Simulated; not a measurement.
Rock-salt SrS, treated with PBE0 (PAW).

Run with plane-wave cutoff 460 eV, 8×8×8 k mesh, Fermi–Dirac smearing 0.01 eV, scalar-relativistic PAW data made under PBE.

Computed points:

```
V (Å³/atom)  E − E_lowest (meV/atom)  P (GPa)
-----------  -----------------------  -------
26.093                         11.56    2.930
26.780                          2.45    1.353
27.219                          0.00    0.450
28.153                          2.45   -1.237
28.840                         10.07   -2.297
```

Fit the third-order Birch–Murnaghan equation and give B0 and B′.

V0 = 27.452 Å³/atom, B0 = 51.8 GPa, B′ = 4.3 (fit to the energies at full precision).

Measured, for comparison: equilibrium volume per atom 27.32 Å³/atom (temperature not stated, not corrected to a static lattice; as tabulated in Roshan et al. (2021), arXiv:2110.13857). Computed less measured: equilibrium volume per atom +0.5 %.

Static lattice: no zero-point or thermal effects.

It cost very roughly 8 core-minutes of CPU time.
